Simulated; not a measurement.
# Si2N (doublet): PBE, r2SCAN, PBE0, B3LYP, wB97M-V, B2PLYP, RPA-PBE over vertical spin and charge gaps, cc-pVTZ, part 2 of 3

Gaussian basis; cc-pVTZ, all electrons in the functionals, frozen cores in the correlation of double hybrids and RPA.

### Step 13. PBE0, charge 1, triplet

File in.yaml:

```yaml
crystal:
  periodic: [false, false, false]
  atoms:
    - {symbol: N, position_ang: [0.000000, 0.000000, -1.829133]}
    - {symbol: Si, position_ang: [0.000000, 0.000000, -0.222533]}
    - {symbol: Si, position_ang: [0.000000, 0.000000, 2.051667]}
basis:
  gaussian: {orbitals: cc-pVTZ}
total_charge: 1
magnetization: {spin_polarized: true, initial_magnetization: 2}
hamiltonian: {xc: {name: PBE0}}
output: {forces: true, orbitals: {seedname: orbitals}}
```

Run with:

```
$ dft run in.yaml --threads 2 --pin off --events-out ev --progress --plain --max-ram 16896MiB --backend cuda --devices 0, --max-vram 18GiB
```

Log (excerpt; [...] marks lines left out):

```text
Functional definition: PBE0
  name "PBE0"
  cite "Adamo & Barone, J. Chem. Phys. 110, 6158 (1999) doi:10.1063/1.478522"
  cite "Perdew, Burke & Ernzerhof, Phys. Rev. Lett. 77, 3865 (1996) doi:10.1103/PhysRevLett.77.3865"
  parent pbe
[...]
746 factors; their error is unknown
[...]
mean field -17223.51315565 eV, -632.9524339536 hartree, gradient 2.1e-5 eV, S^2 2.110009; 7 other end points of the search recorded, 0 dependent functions left out
[...]
reference -17223.51317799 eV, -632.9524347747 hartree; 18, 16 occupied and 80, 82 virtual orbitals, 746 factors
Total energy: -17223.51317799 eV, -632.9524347747 hartree
Atom 0 at     0.000000     0.000000    -1.829133 Å, force    -0.000000     0.000000    -2.268908 eV/Å
Atom 1 at     0.000000     0.000000    -0.222533 Å, force     0.000000    -0.000000     0.945429 eV/Å
Atom 2 at     0.000000     0.000000     2.051667 Å, force    -0.000000     0.000000     1.323478 eV/Å
Dipole moment:    -0.000000    -0.000000     0.912013 e Å
```

Run time: 3 s. Hardware: 1 × H100 (card shared with other runs) with 2 threads of AMD EPYC 7R13, shared host; peak host memory 0.82 GiB.

From the report: ⟨S²⟩ of the determinant 2.110 (pure triplet: 2.00).

From charge 0, doublet: +210.6 kcal/mol.

### Step 14. B3LYP, charge 0, doublet

File in.yaml:

```yaml
crystal:
  periodic: [false, false, false]
  atoms:
    - {symbol: N, position_ang: [0.000000, 0.000000, -1.829133]}
    - {symbol: Si, position_ang: [0.000000, 0.000000, -0.222533]}
    - {symbol: Si, position_ang: [0.000000, 0.000000, 2.051667]}
basis:
  gaussian: {orbitals: cc-pVTZ}
magnetization: {spin_polarized: true, initial_magnetization: 1}
hamiltonian: {xc: {name: B3LYP}}
```

The command is unchanged.

Log (excerpt; [...] marks lines left out):

```text
Functional definition: B3LYP
  name "B3LYP"
  cite "Stephens, Devlin, Chabalowski & Frisch, J. Phys. Chem. 98, 11623 (1994) doi:10.1021/j100096a001"
  cite "Becke, Phys. Rev. A 38, 3098 (1988) doi:10.1103/PhysRevA.38.3098"
  cite "Lee, Yang & Parr, Phys. Rev. B 37, 785 (1988) doi:10.1103/PhysRevB.37.785"
  cite "Vosko, Wilk & Nusair, Can. J. Phys. 58, 1200 (1980) doi:10.1139/p80-159"
[...]
743 factors; their error is unknown
[...]
mean field -17242.12111609 eV, -633.6362638869 hartree, gradient 2.6e-5 eV, S^2 1.044323; 9 other end points of the search recorded, 0 dependent functions left out
reference -17242.12130388 eV, -633.6362707881 hartree; 18, 17 occupied and 80, 81 virtual orbitals, 743 factors
Total energy: -17242.12130388 eV, -633.6362707881 hartree
```

Wall time 14 s (1 × H100 (card shared with other runs) with 2 threads of AMD EPYC 7R13, shared host); peak host memory 0.8 GiB.

From the report: ⟨S²⟩ of the determinant 1.044 (pure doublet: 0.75).

### Step 15. B3LYP, charge 0, quartet

Changes to in.yaml since step 14:

```diff
@@ -8,3 +8,3 @@
   gaussian: {orbitals: cc-pVTZ}
-magnetization: {spin_polarized: true, initial_magnetization: 1}
+magnetization: {spin_polarized: true, initial_magnetization: 3}
 hamiltonian: {xc: {name: B3LYP}}
```

The command is unchanged.

Log (excerpt; [...] marks lines left out):

```text
Functional definition: B3LYP
  name "B3LYP"
  cite "Stephens, Devlin, Chabalowski & Frisch, J. Phys. Chem. 98, 11623 (1994) doi:10.1021/j100096a001"
  cite "Becke, Phys. Rev. A 38, 3098 (1988) doi:10.1103/PhysRevA.38.3098"
  cite "Lee, Yang & Parr, Phys. Rev. B 37, 785 (1988) doi:10.1103/PhysRevB.37.785"
  cite "Vosko, Wilk & Nusair, Can. J. Phys. 58, 1200 (1980) doi:10.1139/p80-159"
[...]
743 factors; their error is unknown
[...]
mean field -17241.38662713 eV, -633.6092719155 hartree, gradient 8.3e-6 eV, S^2 3.771736; 4 other end points of the search recorded, 0 dependent functions left out
reference -17241.38681630 eV, -633.6092788672 hartree; 19, 16 occupied and 79, 82 virtual orbitals, 743 factors
Total energy: -17241.38681630 eV, -633.6092788672 hartree
```

Wall time 6 s (1 × H100 (card shared with other runs) with 2 threads of AMD EPYC 7R13, shared host); peak host memory 0.82 GiB.

From the report: ⟨S²⟩ of the determinant 3.772 (pure quartet: 3.75).

From charge 0, doublet: +16.9 kcal/mol.

### Step 16. B3LYP, charge 1, singlet

Changes to in.yaml since step 15:

```diff
@@ -8,3 +8,4 @@
   gaussian: {orbitals: cc-pVTZ}
-magnetization: {spin_polarized: true, initial_magnetization: 3}
+total_charge: 1
+magnetization: {spin_polarized: true, initial_magnetization: 0}
 hamiltonian: {xc: {name: B3LYP}}
```

Run with:

```
$ dft run in.yaml --threads 1 --pin off --events-out ev --progress --plain --max-ram 2816MiB --backend cpu
```

Log (excerpt; [...] marks lines left out):

```text
Functional definition: B3LYP
  name "B3LYP"
  cite "Stephens, Devlin, Chabalowski & Frisch, J. Phys. Chem. 98, 11623 (1994) doi:10.1021/j100096a001"
  cite "Becke, Phys. Rev. A 38, 3098 (1988) doi:10.1103/PhysRevA.38.3098"
  cite "Lee, Yang & Parr, Phys. Rev. B 37, 785 (1988) doi:10.1103/PhysRevB.37.785"
  cite "Vosko, Wilk & Nusair, Can. J. Phys. 58, 1200 (1980) doi:10.1139/p80-159"
[...]
743 factors; their error is unknown
[...]
mean field -17233.57656374 eV, -633.3222573796 hartree, gradient 1.8e-5 eV, S^2 0.881285; 7 other end points of the search recorded, 0 dependent functions left out
reference -17233.57675966 eV, -633.3222645796 hartree; 17, 17 occupied and 81, 81 virtual orbitals, 743 factors
Total energy: -17233.57675966 eV, -633.3222645796 hartree
```

Run time: 14 s. Hardware: 1 thread of AMD EPYC 7R13, shared host; peak memory 0.28 GiB.

From the report: ⟨S²⟩ of the determinant 0.881 (pure singlet: 0.00). The determinant is far from a pure spin state, so its energy mixes those of several spin states (harmless only where they are near-degenerate, as at dissociation).

From charge 0, doublet: +197.0 kcal/mol.

### Step 17. B3LYP, charge 1, triplet

Changes to in.yaml since step 16:

```diff
@@ -9,3 +9,3 @@
 total_charge: 1
-magnetization: {spin_polarized: true, initial_magnetization: 0}
+magnetization: {spin_polarized: true, initial_magnetization: 2}
 hamiltonian: {xc: {name: B3LYP}}
```

Run with:

```
$ dft run in.yaml --threads 2 --pin off --events-out ev --progress --plain --max-ram 16896MiB --backend cuda --devices 0, --max-vram 18GiB
```

Log (excerpt; [...] marks lines left out):

```text
Functional definition: B3LYP
  name "B3LYP"
  cite "Stephens, Devlin, Chabalowski & Frisch, J. Phys. Chem. 98, 11623 (1994) doi:10.1021/j100096a001"
  cite "Becke, Phys. Rev. A 38, 3098 (1988) doi:10.1103/PhysRevA.38.3098"
  cite "Lee, Yang & Parr, Phys. Rev. B 37, 785 (1988) doi:10.1103/PhysRevB.37.785"
  cite "Vosko, Wilk & Nusair, Can. J. Phys. 58, 1200 (1980) doi:10.1139/p80-159"
[...]
743 factors; their error is unknown
[...]
mean field -17232.96184518 eV, -633.2996668891 hartree, gradient 1.6e-5 eV, S^2 2.063884; 7 other end points of the search recorded, 0 dependent functions left out
reference -17232.96203740 eV, -633.2996739532 hartree; 18, 16 occupied and 80, 82 virtual orbitals, 743 factors
Total energy: -17232.96203740 eV, -633.2996739532 hartree
```

Run time: 2.4 s. Hardware: 1 × H100 (card shared with other runs) with 2 threads of AMD EPYC 7R13, shared host; peak host memory 0.82 GiB.

From the report: ⟨S²⟩ of the determinant 2.064 (pure triplet: 2.00).

From charge 0, doublet: +211.2 kcal/mol.

### Step 18. wB97M-V, charge 0, doublet

Changes to in.yaml since step 17:

```diff
@@ -8,4 +8,4 @@
   gaussian: {orbitals: cc-pVTZ}
-total_charge: 1
-magnetization: {spin_polarized: true, initial_magnetization: 2}
-hamiltonian: {xc: {name: B3LYP}}
+magnetization: {spin_polarized: true, initial_magnetization: 1}
+hamiltonian: {xc: {name: wB97M-V}}
+output: {orbitals: {seedname: orbitals}}
```

Same command.

Log (excerpt; [...] marks lines left out):

```text
Functional definition: wB97M-V
  name "wB97M-V"
  cite "Mardirossian & Head-Gordon, J. Chem. Phys. 144, 214110 (2016) doi:10.1063/1.4952647"
  cite "Becke, J. Chem. Phys. 107, 8554 (1997) doi:10.1063/1.475007"
  cite "Vydrov & Van Voorhis, J. Chem. Phys. 133, 244103 (2010) doi:10.1063/1.3521275"
  # Of w^i u^j: cxij and so on, Table III.
[...]
  gx(w, u) = 1 - cx + cx01*u + cx10*w
[...]
      + integral(e_c_pw_mod_opposite_spin*gos(b97_w_opposite, b97_u_opposite)) + vv10(b, c)
743 factors; their error is unknown
131 factors; integrals over basis functions are off by at most 1.3e-4 eV
[...]
mean field -17239.47902610 eV, -633.5391688707 hartree, gradient 3.5e-6 eV, S^2 1.235919; 9 other end points of the search recorded, 0 dependent functions left out
reference -17239.47905805 eV, -633.5391700447 hartree; 18, 17 occupied and 80, 81 virtual orbitals, 743 factors
Total energy: -17239.47905805 eV, -633.5391700447 hartree
```

Wall time 32 s (1 × H100 (card shared with other runs) with 2 threads of AMD EPYC 7R13, shared host); peak host memory 0.89 GiB.

From the report: ⟨S²⟩ of the determinant 1.236 (pure doublet: 0.75).

### Step 19. wB97M-V, charge 0, quartet

Changes to in.yaml since step 18:

```diff
@@ -8,3 +8,3 @@
   gaussian: {orbitals: cc-pVTZ}
-magnetization: {spin_polarized: true, initial_magnetization: 1}
+magnetization: {spin_polarized: true, initial_magnetization: 3}
 hamiltonian: {xc: {name: wB97M-V}}
```

Launched as before.

Log (excerpt; [...] marks lines left out):

```text
Functional definition: wB97M-V
  name "wB97M-V"
  cite "Mardirossian & Head-Gordon, J. Chem. Phys. 144, 214110 (2016) doi:10.1063/1.4952647"
  cite "Becke, J. Chem. Phys. 107, 8554 (1997) doi:10.1063/1.475007"
  cite "Vydrov & Van Voorhis, J. Chem. Phys. 133, 244103 (2010) doi:10.1063/1.3521275"
  # Of w^i u^j: cxij and so on, Table III.
[...]
  gx(w, u) = 1 - cx + cx01*u + cx10*w
[...]
      + integral(e_c_pw_mod_opposite_spin*gos(b97_w_opposite, b97_u_opposite)) + vv10(b, c)
743 factors; their error is unknown
131 factors; integrals over basis functions are off by at most 1.3e-4 eV
[...]
mean field -17238.92148741 eV, -633.5186797017 hartree, gradient 1.3e-5 eV, S^2 3.770797; 3 other end points of the search recorded, 0 dependent functions left out
reference -17238.92151902 eV, -633.5186808634 hartree; 19, 16 occupied and 79, 82 virtual orbitals, 743 factors
Total energy: -17238.92151902 eV, -633.5186808634 hartree
```

Run time: 3.8 s. Hardware: 1 × H100 (card shared with other runs) with 2 threads of AMD EPYC 7R13, shared host; peak host memory 0.89 GiB.

From the report: ⟨S²⟩ of the determinant 3.771 (pure quartet: 3.75).

From charge 0, doublet: +12.9 kcal/mol.

### Step 20. wB97M-V, charge 1, singlet

Changes to in.yaml since step 19:

```diff
@@ -8,3 +8,4 @@
   gaussian: {orbitals: cc-pVTZ}
-magnetization: {spin_polarized: true, initial_magnetization: 3}
+total_charge: 1
+magnetization: {spin_polarized: true, initial_magnetization: 0}
 hamiltonian: {xc: {name: wB97M-V}}
```

Run with:

```
$ dft run in.yaml --threads 1 --pin off --events-out ev --progress --plain --max-ram 2816MiB --backend cpu
```

Log (excerpt; [...] marks lines left out):

```text
Functional definition: wB97M-V
  name "wB97M-V"
  cite "Mardirossian & Head-Gordon, J. Chem. Phys. 144, 214110 (2016) doi:10.1063/1.4952647"
  cite "Becke, J. Chem. Phys. 107, 8554 (1997) doi:10.1063/1.475007"
  cite "Vydrov & Van Voorhis, J. Chem. Phys. 133, 244103 (2010) doi:10.1063/1.3521275"
  # Of w^i u^j: cxij and so on, Table III.
[...]
  gx(w, u) = 1 - cx + cx01*u + cx10*w
[...]
      + integral(e_c_pw_mod_opposite_spin*gos(b97_w_opposite, b97_u_opposite)) + vv10(b, c)
743 factors; their error is unknown
131 factors; integrals over basis functions are off by at most 1.3e-4 eV
[...]
mean field -17231.04915994 eV, -633.2293770033 hartree, gradient 5.9e-6 eV, S^2 1.055955; 12 other end points of the search recorded, 0 dependent functions left out
reference -17231.04919396 eV, -633.2293782533 hartree; 17, 17 occupied and 81, 81 virtual orbitals, 743 factors
Total energy: -17231.04919396 eV, -633.2293782533 hartree
```

Wall time 98 s (1 thread of AMD EPYC 7R13, shared host); peak memory 0.43 GiB.

From the report: ⟨S²⟩ of the determinant 1.056 (pure singlet: 0.00). The determinant is far from a pure spin state, so its energy mixes those of several spin states (harmless only where they are near-degenerate, as at dissociation).

From charge 0, doublet: +194.4 kcal/mol.

### Step 21. wB97M-V, charge 1, triplet

Changes to in.yaml since step 20:

```diff
@@ -9,4 +9,4 @@
 total_charge: 1
-magnetization: {spin_polarized: true, initial_magnetization: 0}
+magnetization: {spin_polarized: true, initial_magnetization: 2}
 hamiltonian: {xc: {name: wB97M-V}}
-output: {orbitals: {seedname: orbitals}}
+output: {forces: true, orbitals: {seedname: orbitals}}
```

Run with:

```
$ dft run in.yaml --threads 2 --pin off --events-out ev --progress --plain --max-ram 16896MiB --backend cuda --devices 0, --max-vram 18GiB
```

Log:

```text
Functional definition: wB97M-V
  name "wB97M-V"
  cite "Mardirossian & Head-Gordon, J. Chem. Phys. 144, 214110 (2016) doi:10.1063/1.4952647"
  cite "Becke, J. Chem. Phys. 107, 8554 (1997) doi:10.1063/1.475007"
  cite "Vydrov & Van Voorhis, J. Chem. Phys. 133, 244103 (2010) doi:10.1063/1.3521275"
  # Of w^i u^j: cxij and so on, Table III.
  parameter omega = 0.3/bohr
  parameter cx = 0.15
  parameter cx01 = 1.007
  parameter cx10 = 0.259
  parameter css00 = 0.443
  parameter css04 = -1.437
  parameter css10 = -4.535
  parameter css20 = -3.390
  parameter css43 = 4.278
  parameter cos00 = 1.000
  parameter cos10 = 1.358
  parameter cos20 = 2.924
  parameter cos21 = -8.812
  parameter cos60 = -1.390
  parameter cos61 = 9.142
  parameter b = 6.0
  parameter c = 0.01
  gx(w, u) = 1 - cx + cx01*u + cx10*w
  gss(w, u) = css00 + css04*u^4 + css10*w + css20*w^2 + css43*w^4*u^3
  gos(w, u) = cos00 + cos10*w + (cos20 + cos21*u)*w^2 + (cos60 + cos61*u)*w^6
  exchange = spin_sum(e_x_unif_sr(omega)*gx(b97_w, b97_u_x)) + cx*exact_x_sr(omega) + exact_x_lr(omega)
  correlation = spin_sum(e_c_pw_mod_same_spin*gss(b97_w, b97_u_same))
      + integral(e_c_pw_mod_opposite_spin*gos(b97_w_opposite, b97_u_opposite)) + vv10(b, c)
743 factors; their error is unknown
131 factors; integrals over basis functions are off by at most 1.3e-4 eV
mean field evaluation 1: about -17194.4390 eV, gradient 7.9e1 eV
mean field evaluation 2: about -16931.6341 eV, gradient 1.5e2 eV
mean field evaluation 4: about -17228.1465 eV, gradient 1.3e1 eV
mean field evaluation 8: about -17229.8091 eV, gradient 9.1e-1 eV
mean field evaluation 16: about -17229.9681 eV, gradient 6.6e-2 eV
mean field evaluation 32: about -17229.9683 eV, gradient 6.6e-5 eV
mean field evaluation 64: about -17230.0119 eV, gradient 8.8e-1 eV
mean field -17230.56233927 eV, -633.2114866736 hartree, gradient 5.2e-6 eV, S^2 2.039834; 7 other end points of the search recorded, 0 dependent functions left out
the calculation of the forces begins
reference -17230.56237333 eV, -633.2114879250 hartree; 18, 16 occupied and 80, 82 virtual orbitals, 743 factors
Total energy: -17230.56237333 eV, -633.2114879250 hartree
Atom 0 at     0.000000     0.000000    -1.829133 Å, force     0.000000    -0.000000    -1.481701 eV/Å
Atom 1 at     0.000000     0.000000    -0.222533 Å, force    -0.000000     0.000000    -0.082837 eV/Å
Atom 2 at     0.000000     0.000000     2.051667 Å, force    -0.000000    -0.000000     1.564538 eV/Å
Dipole moment:    -0.000000    -0.000000     1.029702 e Å
```

It took 5.5 s on 1 × H100 (card shared with other runs) with 2 threads of AMD EPYC 7R13, shared host; peak host memory 0.89 GiB.

From the report: ⟨S²⟩ of the determinant 2.040 (pure triplet: 2.00).

From charge 0, doublet: +205.6 kcal/mol.

### Step 22. B2PLYP, charge 0, doublet

File in.yaml:

```yaml
crystal:
  periodic: [false, false, false]
  atoms:
    - {symbol: N, position_ang: [0.000000, 0.000000, -1.829133]}
    - {symbol: Si, position_ang: [0.000000, 0.000000, -0.222533]}
    - {symbol: Si, position_ang: [0.000000, 0.000000, 2.051667]}
basis:
  gaussian: {orbitals: cc-pVTZ}
magnetization: {spin_polarized: true, initial_magnetization: 1}
hamiltonian: {xc: {name: B2PLYP}}
correlation: {electrons: outside_noble_gas}
```

The command is unchanged.

Log (excerpt; [...] marks lines left out):

```text
Functional definition: B2PLYP
  name "B2PLYP"
  cite "Grimme, J. Chem. Phys. 124, 034108 (2006) doi:10.1063/1.2148954"
  cite "Becke, Phys. Rev. A 38, 3098 (1988) doi:10.1103/PhysRevA.38.3098"
  cite "Lee, Yang & Parr, Phys. Rev. B 37, 785 (1988) doi:10.1103/PhysRevB.37.785"
[...]
601 factors; integrals over basis functions are off by at most 1.6e-3 eV
[...]
mean field -17230.04567564 eV, -633.1924996354 hartree, gradient 4.1e-6 eV, S^2 1.509327; 14 other end points of the search recorded, 0 dependent functions left out
11 core orbitals not correlated: weight in the atoms' cores, before any rotation towards them, 1.000 or more for the frozen orbitals, at most 0.000 for the correlated occupied ones
reference -17230.04579456 eV, -633.1925040055 hartree; 7, 6 occupied and 80, 81 virtual orbitals, 601 factors
second order -12.42904584 eV of doubles, -0.00000000 eV of singles
Total energy: -17233.40163694 eV, -633.3158289382 hartree
```

Run time: 5.5 s. Hardware: 1 × H100 (card shared with other runs) with 2 threads of AMD EPYC 7R13, shared host; peak host memory 0.81 GiB.

From the report: ⟨S²⟩ of the determinant 1.509 (pure doublet: 0.75). The determinant is far from a pure spin state, so its energy mixes those of several spin states (harmless only where they are near-degenerate, as at dissociation).

(Continued in part 3 of 3.)
